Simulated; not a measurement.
# AlNaH (doublet): PBE, BLYP, r2SCAN, B97M-V, PBE0, B3LYP, wB97M-V, B2PLYP over vertical spin and charge gaps, def2-QZVPP, part 2 of 3

Gaussian basis; def2-QZVPP, all electrons in the functionals, frozen cores in the correlation of double hybrids and RPA. Earlier steps stand in the parts before.

**14. B97M-V, charge 0, doublet**

in.yaml

```yaml
crystal:
  periodic: [false, false, false]
  atoms:
    - {symbol: Al, position_ang: [0.000000, -0.097406, 1.320837]}
    - {symbol: Na, position_ang: [0.000000, 0.060651, -1.650695]}
    - {symbol: H, position_ang: [0.000000, 1.224099, 2.292676]}
basis:
  gaussian: {orbitals: "def2-QZVPP.json"}
magnetization: {spin_polarized: true, initial_magnetization: 1}
hamiltonian: {xc: {name: B97M-V}}
```

On the command line:

```console
dft run in.yaml --threads 1 --pin off --events-out ev --progress --plain --max-ram 2393MiB
```

What it wrote, cut to the lines that bear on the results:

```text
Functional definition: B97M-V
  name "B97M-V"
  cite "Mardirossian & Head-Gordon, J. Chem. Phys. 142, 074111 (2015) doi:10.1063/1.4907719"
  cite "Becke, J. Chem. Phys. 107, 8554 (1997) doi:10.1063/1.475007"
  cite "Vydrov & Van Voorhis, J. Chem. Phys. 133, 244103 (2010) doi:10.1063/1.3521275"
  # Of w^i u^j: cxij and so on, Table III.
[...]
  gx(w, u) = cx00 + cx01*u + cx02*u^2 + (cx10 + cx11*u)*w
[...]
  gos(w, u) = cos00 + cos01*u + cos03*u^3 + cos10*w + cos32*w^3*u^2
[...]
      + integral(e_c_pw_mod_opposite_spin*gos(b97_w_opposite, b97_u_opposite)) + vv10(b, c)
755 factors; their error is unknown
[...]
mean field -11025.90020059 eV, -405.1943587480 hartree, gradient 1.9e-5 eV, S^2 0.754935; 7 other end points of the search recorded, 0 dependent functions left out
reference -11025.90028446 eV, -405.1943618301 hartree; 13, 12 occupied and 145, 146 virtual orbitals, 755 factors
Total energy: -11025.90028446 eV, -405.1943618301 hartree
```

Run time: 78 s. Hardware: 1 thread of Arm Neoverse N1, shared host; peak memory 0.41 GiB.

From the report: ⟨S²⟩ of the determinant 0.755 (pure doublet: 0.75).

**15. B97M-V, charge 0, quartet**

in.yaml: that of step 14 with these lines changed.

```diff
@@ -8,3 +8,3 @@
   gaussian: {orbitals: "def2-QZVPP.json"}
-magnetization: {spin_polarized: true, initial_magnetization: 1}
+magnetization: {spin_polarized: true, initial_magnetization: 3}
 hamiltonian: {xc: {name: B97M-V}}
```

The command is unchanged.

What it wrote, cut to the lines that bear on the results:

```text
Functional definition: B97M-V
  name "B97M-V"
  cite "Mardirossian & Head-Gordon, J. Chem. Phys. 142, 074111 (2015) doi:10.1063/1.4907719"
  cite "Becke, J. Chem. Phys. 107, 8554 (1997) doi:10.1063/1.475007"
  cite "Vydrov & Van Voorhis, J. Chem. Phys. 133, 244103 (2010) doi:10.1063/1.3521275"
  # Of w^i u^j: cxij and so on, Table III.
[...]
  gx(w, u) = cx00 + cx01*u + cx02*u^2 + (cx10 + cx11*u)*w
[...]
  gos(w, u) = cos00 + cos01*u + cos03*u^3 + cos10*w + cos32*w^3*u^2
[...]
      + integral(e_c_pw_mod_opposite_spin*gos(b97_w_opposite, b97_u_opposite)) + vv10(b, c)
755 factors; their error is unknown
[...]
mean field -11023.95431090 eV, -405.1228486208 hartree, gradient 1.5e-5 eV, S^2 3.752160; 7 other end points of the search recorded, 0 dependent functions left out
reference -11023.95439837 eV, -405.1228518354 hartree; 14, 11 occupied and 144, 147 virtual orbitals, 755 factors
Total energy: -11023.95439837 eV, -405.1228518354 hartree
```

It took 80 s on 1 thread of Arm Neoverse N1, shared host; peak memory 0.45 GiB.

From the report: ⟨S²⟩ of the determinant 3.752 (pure quartet: 3.75).

From charge 0, doublet: +1.946 eV.

**16. B97M-V, charge 1, singlet**

in.yaml: that of step 15 with these lines changed.

```diff
@@ -8,3 +8,4 @@
   gaussian: {orbitals: "def2-QZVPP.json"}
-magnetization: {spin_polarized: true, initial_magnetization: 3}
+total_charge: 1
+magnetization: {spin_polarized: true, initial_magnetization: 0}
 hamiltonian: {xc: {name: B97M-V}}
```

Launched as before.

What it wrote, cut to the lines that bear on the results:

```text
Functional definition: B97M-V
  name "B97M-V"
  cite "Mardirossian & Head-Gordon, J. Chem. Phys. 142, 074111 (2015) doi:10.1063/1.4907719"
  cite "Becke, J. Chem. Phys. 107, 8554 (1997) doi:10.1063/1.475007"
  cite "Vydrov & Van Voorhis, J. Chem. Phys. 133, 244103 (2010) doi:10.1063/1.3521275"
  # Of w^i u^j: cxij and so on, Table III.
[...]
  gx(w, u) = cx00 + cx01*u + cx02*u^2 + (cx10 + cx11*u)*w
[...]
  gos(w, u) = cos00 + cos01*u + cos03*u^3 + cos10*w + cos32*w^3*u^2
[...]
      + integral(e_c_pw_mod_opposite_spin*gos(b97_w_opposite, b97_u_opposite)) + vv10(b, c)
755 factors; their error is unknown
[...]
mean field -11020.57776368 eV, -404.9987627993 hartree, gradient 4.6e-5 eV, S^2 0.000000; 1 other end points of the search recorded, 0 dependent functions left out
reference -11020.57782980 eV, -404.9987652294 hartree; 12, 12 occupied and 146, 146 virtual orbitals, 755 factors
Total energy: -11020.57782980 eV, -404.9987652294 hartree
```

Run time: 28 s. Hardware: 1 thread of Arm Neoverse N1, shared host; peak memory 0.32 GiB.

From the report: ⟨S²⟩ of the determinant 0.000 (pure singlet: 0.00).

From charge 0, doublet: +5.322 eV.

**17. B97M-V, charge 1, triplet**

in.yaml: that of step 16 with these lines changed.

```diff
@@ -9,3 +9,3 @@
 total_charge: 1
-magnetization: {spin_polarized: true, initial_magnetization: 0}
+magnetization: {spin_polarized: true, initial_magnetization: 2}
 hamiltonian: {xc: {name: B97M-V}}
```

The command is unchanged.

What it wrote, cut to the lines that bear on the results:

```text
Functional definition: B97M-V
  name "B97M-V"
  cite "Mardirossian & Head-Gordon, J. Chem. Phys. 142, 074111 (2015) doi:10.1063/1.4907719"
  cite "Becke, J. Chem. Phys. 107, 8554 (1997) doi:10.1063/1.475007"
  cite "Vydrov & Van Voorhis, J. Chem. Phys. 133, 244103 (2010) doi:10.1063/1.3521275"
  # Of w^i u^j: cxij and so on, Table III.
[...]
  gx(w, u) = cx00 + cx01*u + cx02*u^2 + (cx10 + cx11*u)*w
[...]
  gos(w, u) = cos00 + cos01*u + cos03*u^3 + cos10*w + cos32*w^3*u^2
[...]
      + integral(e_c_pw_mod_opposite_spin*gos(b97_w_opposite, b97_u_opposite)) + vv10(b, c)
755 factors; their error is unknown
[...]
mean field -11018.63594033 eV, -404.9274021075 hartree, gradient 2.5e-5 eV, S^2 2.002291; 4 other end points of the search recorded, 0 dependent functions left out
reference -11018.63602829 eV, -404.9274053400 hartree; 13, 11 occupied and 145, 147 virtual orbitals, 755 factors
Total energy: -11018.63602829 eV, -404.9274053400 hartree
```

Run time: 60 s. Hardware: 1 thread of Arm Neoverse N1, shared host; peak memory 0.41 GiB.

From the report: ⟨S²⟩ of the determinant 2.002 (pure triplet: 2.00).

From charge 0, doublet: +7.264 eV.

**18. PBE0, charge 0, doublet**

in.yaml: that of step 17 with these lines changed.

```diff
@@ -8,4 +8,4 @@
   gaussian: {orbitals: "def2-QZVPP.json"}
-total_charge: 1
-magnetization: {spin_polarized: true, initial_magnetization: 2}
-hamiltonian: {xc: {name: B97M-V}}
+magnetization: {spin_polarized: true, initial_magnetization: 1}
+hamiltonian: {xc: {name: PBE0}}
+output: {orbitals: {seedname: orbitals}}
```

Launched as before.

What it wrote, cut to the lines that bear on the results:

```text
Functional definition: PBE0
  name "PBE0"
  cite "Adamo & Barone, J. Chem. Phys. 110, 6158 (1999) doi:10.1063/1.478522"
  cite "Perdew, Burke & Ernzerhof, Phys. Rev. Lett. 77, 3865 (1996) doi:10.1103/PhysRevLett.77.3865"
  parent pbe
[...]
810 factors; their error is unknown
[...]
mean field -11022.55480443 eV, -405.0714177069 hartree, gradient 2.9e-5 eV, S^2 0.765179; 2 other end points of the search recorded, 0 dependent functions left out
reference -11022.55484622 eV, -405.0714192424 hartree; 13, 12 occupied and 145, 146 virtual orbitals, 810 factors
Total energy: -11022.55484622 eV, -405.0714192424 hartree
```

Run time: 12 s. Hardware: 1 thread of Arm Neoverse N1, shared host; peak memory 0.3 GiB.

From the report: ⟨S²⟩ of the determinant 0.765 (pure doublet: 0.75).

**19. PBE0, charge 0, quartet**

in.yaml: that of step 18 with these lines changed.

```diff
@@ -8,3 +8,3 @@
   gaussian: {orbitals: "def2-QZVPP.json"}
-magnetization: {spin_polarized: true, initial_magnetization: 1}
+magnetization: {spin_polarized: true, initial_magnetization: 3}
 hamiltonian: {xc: {name: PBE0}}
```

Same command.

What it wrote, cut to the lines that bear on the results:

```text
Functional definition: PBE0
  name "PBE0"
  cite "Adamo & Barone, J. Chem. Phys. 110, 6158 (1999) doi:10.1063/1.478522"
  cite "Perdew, Burke & Ernzerhof, Phys. Rev. Lett. 77, 3865 (1996) doi:10.1103/PhysRevLett.77.3865"
  parent pbe
[...]
810 factors; their error is unknown
[...]
mean field -11020.82433600 eV, -405.0078241651 hartree, gradient 9.4e-6 eV, S^2 3.751935; 4 other end points of the search recorded, 0 dependent functions left out
reference -11020.82438074 eV, -405.0078258092 hartree; 14, 11 occupied and 144, 147 virtual orbitals, 810 factors
Total energy: -11020.82438074 eV, -405.0078258092 hartree
```

Run time: 18 s. Hardware: 1 thread of Arm Neoverse N1, shared host; peak memory 0.33 GiB.

From the report: ⟨S²⟩ of the determinant 3.752 (pure quartet: 3.75).

From charge 0, doublet: +1.730 eV.

**20. PBE0, charge 1, singlet**

in.yaml: that of step 19 with these lines changed.

```diff
@@ -8,3 +8,4 @@
   gaussian: {orbitals: "def2-QZVPP.json"}
-magnetization: {spin_polarized: true, initial_magnetization: 3}
+total_charge: 1
+magnetization: {spin_polarized: true, initial_magnetization: 0}
 hamiltonian: {xc: {name: PBE0}}
```

Launched as before.

What it wrote, cut to the lines that bear on the results:

```text
Functional definition: PBE0
  name "PBE0"
  cite "Adamo & Barone, J. Chem. Phys. 110, 6158 (1999) doi:10.1063/1.478522"
  cite "Perdew, Burke & Ernzerhof, Phys. Rev. Lett. 77, 3865 (1996) doi:10.1103/PhysRevLett.77.3865"
  parent pbe
[...]
810 factors; their error is unknown
[...]
mean field -11017.20768412 eV, -404.8749146599 hartree, gradient 2.4e-5 eV, S^2 0.000000; 2 other end points of the search recorded, 0 dependent functions left out
reference -11017.20771908 eV, -404.8749159447 hartree; 12, 12 occupied and 146, 146 virtual orbitals, 810 factors
Total energy: -11017.20771908 eV, -404.8749159447 hartree
```

Run time: 12 s. Hardware: 1 thread of Arm Neoverse N1, shared host; peak memory 0.29 GiB.

From the report: ⟨S²⟩ of the determinant 0.000 (pure singlet: 0.00).

From charge 0, doublet: +5.347 eV.

**21. PBE0, charge 1, triplet**

in.yaml: that of step 20 with these lines changed.

```diff
@@ -9,3 +9,3 @@
 total_charge: 1
-magnetization: {spin_polarized: true, initial_magnetization: 0}
+magnetization: {spin_polarized: true, initial_magnetization: 2}
 hamiltonian: {xc: {name: PBE0}}
```

Same command.

What it wrote, cut to the lines that bear on the results:

```text
Functional definition: PBE0
  name "PBE0"
  cite "Adamo & Barone, J. Chem. Phys. 110, 6158 (1999) doi:10.1063/1.478522"
  cite "Perdew, Burke & Ernzerhof, Phys. Rev. Lett. 77, 3865 (1996) doi:10.1103/PhysRevLett.77.3865"
  parent pbe
[...]
810 factors; their error is unknown
[...]
mean field -11015.53910148 eV, -404.8135953788 hartree, gradient 2.5e-5 eV, S^2 2.006163; 1 other end points of the search recorded, 0 dependent functions left out
reference -11015.53914743 eV, -404.8135970673 hartree; 13, 11 occupied and 145, 147 virtual orbitals, 810 factors
Total energy: -11015.53914743 eV, -404.8135970673 hartree
```

Run time: 11 s. Hardware: 1 thread of Arm Neoverse N1, shared host; peak memory 0.29 GiB.

From the report: ⟨S²⟩ of the determinant 2.006 (pure triplet: 2.00).

From charge 0, doublet: +7.016 eV.

**22. B3LYP, charge 0, doublet**

in.yaml: that of step 21 with these lines changed.

```diff
@@ -8,5 +8,3 @@
   gaussian: {orbitals: "def2-QZVPP.json"}
-total_charge: 1
-magnetization: {spin_polarized: true, initial_magnetization: 2}
-hamiltonian: {xc: {name: PBE0}}
-output: {orbitals: {seedname: orbitals}}
+magnetization: {spin_polarized: true, initial_magnetization: 1}
+hamiltonian: {xc: {name: B3LYP}}
```

Launched as before.

What it wrote, cut to the lines that bear on the results:

```text
Functional definition: B3LYP
  name "B3LYP"
  cite "Stephens, Devlin, Chabalowski & Frisch, J. Phys. Chem. 98, 11623 (1994) doi:10.1021/j100096a001"
  cite "Becke, Phys. Rev. A 38, 3098 (1988) doi:10.1103/PhysRevA.38.3098"
  cite "Lee, Yang & Parr, Phys. Rev. B 37, 785 (1988) doi:10.1103/PhysRevB.37.785"
  cite "Vosko, Wilk & Nusair, Can. J. Phys. 58, 1200 (1980) doi:10.1139/p80-159"
[...]
791 factors; their error is unknown
[...]
mean field -11029.56583141 eV, -405.3290681960 hartree, gradient 2.1e-5 eV, S^2 0.759421; 5 other end points of the search recorded, 0 dependent functions left out
reference -11029.56605803 eV, -405.3290765241 hartree; 13, 12 occupied and 145, 146 virtual orbitals, 791 factors
Total energy: -11029.56605803 eV, -405.3290765241 hartree
```

Wall time 25 s (1 thread of Arm Neoverse N1, shared host); peak memory 0.31 GiB.

From the report: ⟨S²⟩ of the determinant 0.759 (pure doublet: 0.75).

**23. B3LYP, charge 0, quartet**

in.yaml: that of step 22 with these lines changed.

```diff
@@ -8,3 +8,3 @@
   gaussian: {orbitals: "def2-QZVPP.json"}
-magnetization: {spin_polarized: true, initial_magnetization: 1}
+magnetization: {spin_polarized: true, initial_magnetization: 3}
 hamiltonian: {xc: {name: B3LYP}}
```

The command is unchanged.

What it wrote, cut to the lines that bear on the results:

```text
Functional definition: B3LYP
  name "B3LYP"
  cite "Stephens, Devlin, Chabalowski & Frisch, J. Phys. Chem. 98, 11623 (1994) doi:10.1021/j100096a001"
  cite "Becke, Phys. Rev. A 38, 3098 (1988) doi:10.1103/PhysRevA.38.3098"
  cite "Lee, Yang & Parr, Phys. Rev. B 37, 785 (1988) doi:10.1103/PhysRevB.37.785"
  cite "Vosko, Wilk & Nusair, Can. J. Phys. 58, 1200 (1980) doi:10.1139/p80-159"
[...]
791 factors; their error is unknown
[...]
mean field -11027.56054107 eV, -405.2553751352 hartree, gradient 1.3e-5 eV, S^2 3.752604; 4 other end points of the search recorded, 0 dependent functions left out
reference -11027.56076641 eV, -405.2553834163 hartree; 14, 11 occupied and 144, 147 virtual orbitals, 791 factors
Total energy: -11027.56076641 eV, -405.2553834163 hartree
```

Run time: 22 s. Hardware: 1 thread of Arm Neoverse N1, shared host; peak memory 0.33 GiB.

From the report: ⟨S²⟩ of the determinant 3.753 (pure quartet: 3.75).

From charge 0, doublet: +2.005 eV.

**24. B3LYP, charge 1, singlet**

in.yaml: that of step 23 with these lines changed.

```diff
@@ -8,3 +8,4 @@
   gaussian: {orbitals: "def2-QZVPP.json"}
-magnetization: {spin_polarized: true, initial_magnetization: 3}
+total_charge: 1
+magnetization: {spin_polarized: true, initial_magnetization: 0}
 hamiltonian: {xc: {name: B3LYP}}
```

Same command.

What it wrote, cut to the lines that bear on the results:

```text
Functional definition: B3LYP
  name "B3LYP"
  cite "Stephens, Devlin, Chabalowski & Frisch, J. Phys. Chem. 98, 11623 (1994) doi:10.1021/j100096a001"
  cite "Becke, Phys. Rev. A 38, 3098 (1988) doi:10.1103/PhysRevA.38.3098"
  cite "Lee, Yang & Parr, Phys. Rev. B 37, 785 (1988) doi:10.1103/PhysRevB.37.785"
  cite "Vosko, Wilk & Nusair, Can. J. Phys. 58, 1200 (1980) doi:10.1139/p80-159"
[...]
791 factors; their error is unknown
[...]
mean field -11024.20095335 eV, -405.1319125637 hartree, gradient 4.3e-5 eV, S^2 0.000000; 1 other end points of the search recorded, 0 dependent functions left out
reference -11024.20119786 eV, -405.1319215494 hartree; 12, 12 occupied and 146, 146 virtual orbitals, 791 factors
Total energy: -11024.20119786 eV, -405.1319215494 hartree
```

Wall time 15 s (1 thread of Arm Neoverse N1, shared host); peak memory 0.31 GiB.

From the report: ⟨S²⟩ of the determinant 0.000 (pure singlet: 0.00).

From charge 0, doublet: +5.365 eV.

[end of part 2 of 3]
